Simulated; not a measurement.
# BH₃+ (doublet): wB97M-V, B2PLYP over a scan of the distance B1–H3, aug-cc-pVDZ

Aim: run BH₃+ (doublet) with these functionals over a scan of the distance B1–H3, and hold them against the top wave-function level at the same points.

Method: aug-cc-pVDZ, all electrons in the functionals, frozen cores in the correlation of double hybrids and RPA; program: unnamed code, Gaussian basis.

Plan: wB97M-V, B2PLYP, at 0.942 Å; 1.050 Å; 1.174 Å; 1.290 Å; 1.452 Å; 1.646 Å; 1.884 Å; 2.183 Å; 2.599 Å; 3.127 Å; 4.051 Å.

20 further runs of the same task are left out: 1 for a mislabelled method, 1 for a known fault of the program, 15 that didn't finish, 3 set aside as unsound or not needed.

## (1) What is computed

The geometry derives from a PBE0/def2-TZVP stationary point (not a proven minimum). One bond is set to the value named and the two fragments are kept rigid.

4 atoms, charge 1, spin multiplicity 2.

Atoms are counted from 1 here; the program's logs count them from 0.

Bond lengths: B1–H2 1.276 Å, B1–H3 1.174 Å, B1–H4 1.276 Å. Angles: H2–B1–H3 145.8°, H2–B1–H4 68.5°, H3–B1–H4 145.8°.

No dispersion term is added; wB97M-V holds VV10 nonlocal correlation.

The geometry shown and the zero of energy belong to the point 1.174 Å. The yardstick, FCI, and other wave-function levels (R restricted, U unrestricted, valence and pair active spaces) come from earlier runs.

## (2) wB97M-V, 0.942 Å

Input file in.yaml:

```yaml
crystal:
  periodic: [false, false, false]
  atoms:
    - {symbol: B, position_ang: [0.000000, 0.000000, 0.085058]}
    - {symbol: H, position_ang: [0.000000, 0.717784, -0.969688]}
    - {symbol: H, position_ang: [0.000000, 0.000000, 1.027058]}
    - {symbol: H, position_ang: [0.000000, -0.717784, -0.969688]}
basis:
  gaussian: {orbitals: aug-cc-pVDZ}
total_charge: 1
magnetization: {spin_polarized: true, initial_magnetization: 1}
hamiltonian: {xc: {name: wB97M-V}}
output: {orbitals: {seedname: orbitals}}
```

Run with:

```
$ dft run in.yaml --threads 1 --pin off --events-out ev --progress --plain --max-ram 2393MiB
```

What it wrote, shortened:

```text
Functional definition: wB97M-V
  name "wB97M-V"
  cite "Mardirossian & Head-Gordon, J. Chem. Phys. 144, 214110 (2016) doi:10.1063/1.4952647"
  cite "Becke, J. Chem. Phys. 107, 8554 (1997) doi:10.1063/1.475007"
  cite "Vydrov & Van Voorhis, J. Chem. Phys. 133, 244103 (2010) doi:10.1063/1.3521275"
  # Of w^i u^j: cxij and so on, Table III.
[...]
  gx(w, u) = 1 - cx + cx01*u + cx10*w
  gss(w, u) = css00 + css04*u^4 + css10*w + css20*w^2 + css43*w^4*u^3
  gos(w, u) = cos00 + cos10*w + (cos20 + cos21*u)*w^2 + (cos60 + cos61*u)*w^6
[...]
      + integral(e_c_pw_mod_opposite_spin*gos(b97_w_opposite, b97_u_opposite)) + vv10(b, c)
399 factors; their error is unknown
237 factors; integrals over basis functions are off by at most 2.0e-6 eV
[...]
mean field -709.97126660 eV, -26.0909628116 hartree, gradient 2.6e-5 eV, S^2 0.751496; 0 other end points of the search recorded, 0 dependent functions left out
reference -709.97132156 eV, -26.0909648313 hartree; 4, 3 occupied and 46, 47 virtual orbitals, 399 factors
Total energy: -709.97132156 eV, -26.0909648313 hartree
```

Wall time 2 s (1 thread of Arm Neoverse V2, shared host).

From the report: ⟨S²⟩ of the determinant 0.751 (pure doublet: 0.75).

## (3) wB97M-V, 1.050 Å

Input file in.yaml:

```yaml
crystal:
  periodic: [false, false, false]
  atoms:
    - {symbol: B, position_ang: [0.000000, 0.000000, 0.077190]}
    - {symbol: H, position_ang: [0.000000, 0.717784, -0.977556]}
    - {symbol: H, position_ang: [0.000000, 0.000000, 1.127190]}
    - {symbol: H, position_ang: [0.000000, -0.717784, -0.977556]}
basis:
  gaussian: {orbitals: aug-cc-pVDZ}
total_charge: 1
magnetization: {spin_polarized: true, initial_magnetization: 1}
hamiltonian: {xc: {name: wB97M-V}}
output: {orbitals: {seedname: orbitals}}
```

Same command.

What it wrote, shortened:

```text
Functional definition: wB97M-V
  name "wB97M-V"
  cite "Mardirossian & Head-Gordon, J. Chem. Phys. 144, 214110 (2016) doi:10.1063/1.4952647"
  cite "Becke, J. Chem. Phys. 107, 8554 (1997) doi:10.1063/1.475007"
  cite "Vydrov & Van Voorhis, J. Chem. Phys. 133, 244103 (2010) doi:10.1063/1.3521275"
  # Of w^i u^j: cxij and so on, Table III.
[...]
  gx(w, u) = 1 - cx + cx01*u + cx10*w
[...]
      + integral(e_c_pw_mod_opposite_spin*gos(b97_w_opposite, b97_u_opposite)) + vv10(b, c)
399 factors; their error is unknown
237 factors; integrals over basis functions are off by at most 1.9e-6 eV
[...]
mean field -710.83680193 eV, -26.1227706484 hartree, gradient 2.4e-5 eV, S^2 0.751583; 0 other end points of the search recorded, 0 dependent functions left out
reference -710.83684372 eV, -26.1227721841 hartree; 4, 3 occupied and 46, 47 virtual orbitals, 399 factors
Total energy: -710.83684372 eV, -26.1227721841 hartree
```

Run time: 1.9 s. Hardware: 1 thread of Arm Neoverse V2, shared host.

From the report: ⟨S²⟩ of the determinant 0.752 (pure doublet: 0.75).

## (4) wB97M-V, 1.174 Å

Input file in.yaml:

```yaml
crystal:
  periodic: [false, false, false]
  atoms:
    - {symbol: B, position_ang: [0.000000, 0.000000, 0.068140]}
    - {symbol: H, position_ang: [0.000000, 0.717784, -0.986606]}
    - {symbol: H, position_ang: [0.000000, 0.000000, 1.242354]}
    - {symbol: H, position_ang: [0.000000, -0.717784, -0.986606]}
basis:
  gaussian: {orbitals: aug-cc-pVDZ}
total_charge: 1
magnetization: {spin_polarized: true, initial_magnetization: 1}
hamiltonian: {xc: {name: wB97M-V}}
output: {orbitals: {seedname: orbitals}}
```

The command is unchanged.

What it wrote, shortened:

```text
Functional definition: wB97M-V
  name "wB97M-V"
  cite "Mardirossian & Head-Gordon, J. Chem. Phys. 144, 214110 (2016) doi:10.1063/1.4952647"
  cite "Becke, J. Chem. Phys. 107, 8554 (1997) doi:10.1063/1.475007"
  cite "Vydrov & Van Voorhis, J. Chem. Phys. 133, 244103 (2010) doi:10.1063/1.3521275"
  # Of w^i u^j: cxij and so on, Table III.
[...]
  gx(w, u) = 1 - cx + cx01*u + cx10*w
[...]
      + integral(e_c_pw_mod_opposite_spin*gos(b97_w_opposite, b97_u_opposite)) + vv10(b, c)
399 factors; their error is unknown
238 factors; integrals over basis functions are off by at most 2.3e-6 eV
[...]
mean field -711.10384825 eV, -26.1325844197 hartree, gradient 2.8e-5 eV, S^2 0.751741; 0 other end points of the search recorded, 0 dependent functions left out
reference -711.10388148 eV, -26.1325856408 hartree; 4, 3 occupied and 46, 47 virtual orbitals, 399 factors
Total energy: -711.10388148 eV, -26.1325856408 hartree
```

Run time: 1.9 s. Hardware: 1 thread of Arm Neoverse V2, shared host.

From the report: ⟨S²⟩ of the determinant 0.752 (pure doublet: 0.75).

## (5) wB97M-V, 1.290 Å

Input file in.yaml:

```yaml
crystal:
  periodic: [false, false, false]
  atoms:
    - {symbol: B, position_ang: [0.000000, 0.000000, 0.059704]}
    - {symbol: H, position_ang: [0.000000, 0.717784, -0.995042]}
    - {symbol: H, position_ang: [0.000000, 0.000000, 1.349704]}
    - {symbol: H, position_ang: [0.000000, -0.717784, -0.995042]}
basis:
  gaussian: {orbitals: aug-cc-pVDZ}
total_charge: 1
magnetization: {spin_polarized: true, initial_magnetization: 1}
hamiltonian: {xc: {name: wB97M-V}}
output: {forces: true, orbitals: {seedname: orbitals}}
```

Same command.

What it wrote:

```text
Functional definition: wB97M-V
  name "wB97M-V"
  cite "Mardirossian & Head-Gordon, J. Chem. Phys. 144, 214110 (2016) doi:10.1063/1.4952647"
  cite "Becke, J. Chem. Phys. 107, 8554 (1997) doi:10.1063/1.475007"
  cite "Vydrov & Van Voorhis, J. Chem. Phys. 133, 244103 (2010) doi:10.1063/1.3521275"
  # Of w^i u^j: cxij and so on, Table III.
  parameter omega = 0.3/bohr
  parameter cx = 0.15
  parameter cx01 = 1.007
  parameter cx10 = 0.259
  parameter css00 = 0.443
  parameter css04 = -1.437
  parameter css10 = -4.535
  parameter css20 = -3.390
  parameter css43 = 4.278
  parameter cos00 = 1.000
  parameter cos10 = 1.358
  parameter cos20 = 2.924
  parameter cos21 = -8.812
  parameter cos60 = -1.390
  parameter cos61 = 9.142
  parameter b = 6.0
  parameter c = 0.01
  gx(w, u) = 1 - cx + cx01*u + cx10*w
  gss(w, u) = css00 + css04*u^4 + css10*w + css20*w^2 + css43*w^4*u^3
  gos(w, u) = cos00 + cos10*w + (cos20 + cos21*u)*w^2 + (cos60 + cos61*u)*w^6
  exchange = spin_sum(e_x_unif_sr(omega)*gx(b97_w, b97_u_x)) + cx*exact_x_sr(omega) + exact_x_lr(omega)
  correlation = spin_sum(e_c_pw_mod_same_spin*gss(b97_w, b97_u_same))
      + integral(e_c_pw_mod_opposite_spin*gos(b97_w_opposite, b97_u_opposite)) + vv10(b, c)
399 factors; their error is unknown
238 factors; integrals over basis functions are off by at most 2.0e-6 eV
mean field evaluation 1: about -710.6226 eV, gradient 7.0e0 eV
mean field evaluation 2: about -710.9528 eV, gradient 1.5e0 eV
mean field evaluation 4: about -710.9699 eV, gradient 6.9e-2 eV
mean field evaluation 8: about -710.9551 eV, gradient 8.0e-4 eV
mean field -710.95505183 eV, -26.1271162523 hartree, gradient 4.8e-5 eV, S^2 0.751994; 0 other end points of the search recorded, 0 dependent functions left out
the calculation of the forces begins
reference -710.95508174 eV, -26.1271173512 hartree; 4, 3 occupied and 46, 47 virtual orbitals, 399 factors
Total energy: -710.95508174 eV, -26.1271173512 hartree
Atom 0 at     0.000000     0.000000     0.059704 Å, force    -0.000000    -0.000000     2.701319 eV/Å
Atom 1 at     0.000000     0.717784    -0.995042 Å, force    -0.000000     0.019793    -0.166144 eV/Å
Atom 2 at     0.000000     0.000000     1.349704 Å, force     0.000000     0.000000    -2.369031 eV/Å
Atom 3 at     0.000000    -0.717784    -0.995042 Å, force     0.000000    -0.019793    -0.166144 eV/Å
Dipole moment:    -0.000000     0.000000    -0.218347 e Å
```

It took 2.4 s on 1 thread of Arm Neoverse V2, shared host.

From the report: ⟨S²⟩ of the determinant 0.752 (pure doublet: 0.75).

From 1.174 Å: +14.4 kJ/mol.

## (6) wB97M-V, 1.452 Å

Input file in.yaml:

```yaml
crystal:
  periodic: [false, false, false]
  atoms:
    - {symbol: B, position_ang: [0.000000, 0.000000, 0.047902]}
    - {symbol: H, position_ang: [0.000000, 0.717784, -1.006844]}
    - {symbol: H, position_ang: [0.000000, 0.000000, 1.499902]}
    - {symbol: H, position_ang: [0.000000, -0.717784, -1.006844]}
basis:
  gaussian: {orbitals: aug-cc-pVDZ}
total_charge: 1
magnetization: {spin_polarized: true, initial_magnetization: 1}
hamiltonian: {xc: {name: wB97M-V}}
output: {orbitals: {seedname: orbitals}}
```

The command is unchanged.

What it wrote, shortened:

```text
Functional definition: wB97M-V
  name "wB97M-V"
  cite "Mardirossian & Head-Gordon, J. Chem. Phys. 144, 214110 (2016) doi:10.1063/1.4952647"
  cite "Becke, J. Chem. Phys. 107, 8554 (1997) doi:10.1063/1.475007"
  cite "Vydrov & Van Voorhis, J. Chem. Phys. 133, 244103 (2010) doi:10.1063/1.3521275"
  # Of w^i u^j: cxij and so on, Table III.
[...]
  gx(w, u) = 1 - cx + cx01*u + cx10*w
[...]
      + integral(e_c_pw_mod_opposite_spin*gos(b97_w_opposite, b97_u_opposite)) + vv10(b, c)
399 factors; their error is unknown
238 factors; integrals over basis functions are off by at most 2.1e-6 eV
[...]
mean field -710.42141430 eV, -26.1075054348 hartree, gradient 6.9e-5 eV, S^2 0.752704; 0 other end points of the search recorded, 0 dependent functions left out
reference -710.42144410 eV, -26.1075065296 hartree; 4, 3 occupied and 46, 47 virtual orbitals, 399 factors
Total energy: -710.42144410 eV, -26.1075065296 hartree
```

It took 2.2 s on 1 thread of Arm Neoverse V2, shared host.

From the report: ⟨S²⟩ of the determinant 0.753 (pure doublet: 0.75).

From 1.174 Å: +65.8 kJ/mol.

## (7) wB97M-V, 1.646 Å

Input file in.yaml:

```yaml
crystal:
  periodic: [false, false, false]
  atoms:
    - {symbol: B, position_ang: [0.000000, 0.000000, 0.033768]}
    - {symbol: H, position_ang: [0.000000, 0.717784, -1.020978]}
    - {symbol: H, position_ang: [0.000000, 0.000000, 1.679768]}
    - {symbol: H, position_ang: [0.000000, -0.717784, -1.020978]}
basis:
  gaussian: {orbitals: aug-cc-pVDZ}
total_charge: 1
magnetization: {spin_polarized: true, initial_magnetization: 1}
hamiltonian: {xc: {name: wB97M-V}}
output: {orbitals: {seedname: orbitals}}
```

The command is unchanged.

What it wrote, shortened:

```text
Functional definition: wB97M-V
  name "wB97M-V"
  cite "Mardirossian & Head-Gordon, J. Chem. Phys. 144, 214110 (2016) doi:10.1063/1.4952647"
  cite "Becke, J. Chem. Phys. 107, 8554 (1997) doi:10.1063/1.475007"
  cite "Vydrov & Van Voorhis, J. Chem. Phys. 133, 244103 (2010) doi:10.1063/1.3521275"
  # Of w^i u^j: cxij and so on, Table III.
[...]
  gx(w, u) = 1 - cx + cx01*u + cx10*w
[...]
      + integral(e_c_pw_mod_opposite_spin*gos(b97_w_opposite, b97_u_opposite)) + vv10(b, c)
399 factors; their error is unknown
238 factors; integrals over basis functions are off by at most 2.2e-6 eV
[...]
mean field -709.58485328 eV, -26.0767623842 hartree, gradient 1.8e-5 eV, S^2 0.754971; 0 other end points of the search recorded, 0 dependent functions left out
reference -709.58488538 eV, -26.0767635639 hartree; 4, 3 occupied and 46, 47 virtual orbitals, 399 factors
Total energy: -709.58488538 eV, -26.0767635639 hartree
```

Wall time 2.4 s (1 thread of Arm Neoverse V2, shared host).

From the report: ⟨S²⟩ of the determinant 0.755 (pure doublet: 0.75).

From 1.174 Å: +146.6 kJ/mol.

## (8) wB97M-V, 1.884 Å

Input file in.yaml:

```yaml
crystal:
  periodic: [false, false, false]
  atoms:
    - {symbol: B, position_ang: [0.000000, 0.000000, 0.016428]}
    - {symbol: H, position_ang: [0.000000, 0.717784, -1.038318]}
    - {symbol: H, position_ang: [0.000000, 0.000000, 1.900428]}
    - {symbol: H, position_ang: [0.000000, -0.717784, -1.038318]}
basis:
  gaussian: {orbitals: aug-cc-pVDZ}
total_charge: 1
magnetization: {spin_polarized: true, initial_magnetization: 1}
hamiltonian: {xc: {name: wB97M-V}}
output: {orbitals: {seedname: orbitals}}
```

Same command.

What it wrote, shortened:

```text
Functional definition: wB97M-V
  name "wB97M-V"
  cite "Mardirossian & Head-Gordon, J. Chem. Phys. 144, 214110 (2016) doi:10.1063/1.4952647"
  cite "Becke, J. Chem. Phys. 107, 8554 (1997) doi:10.1063/1.475007"
  cite "Vydrov & Van Voorhis, J. Chem. Phys. 133, 244103 (2010) doi:10.1063/1.3521275"
  # Of w^i u^j: cxij and so on, Table III.
[...]
  gx(w, u) = 1 - cx + cx01*u + cx10*w
[...]
      + integral(e_c_pw_mod_opposite_spin*gos(b97_w_opposite, b97_u_opposite)) + vv10(b, c)
399 factors; their error is unknown
238 factors; integrals over basis functions are off by at most 2.9e-6 eV
[...]
mean field -708.53513329 eV, -26.0381858861 hartree, gradient 2.8e-5 eV, S^2 0.768046; 0 other end points of the search recorded, 0 dependent functions left out
reference -708.53516919 eV, -26.0381872053 hartree; 4, 3 occupied and 46, 47 virtual orbitals, 399 factors
Total energy: -708.53516919 eV, -26.0381872053 hartree
```

It took 2.4 s on 1 thread of Arm Neoverse V2, shared host.

From the report: ⟨S²⟩ of the determinant 0.768 (pure doublet: 0.75).

From 1.174 Å: +247.8 kJ/mol.

(Continued in part 2 of 3.)
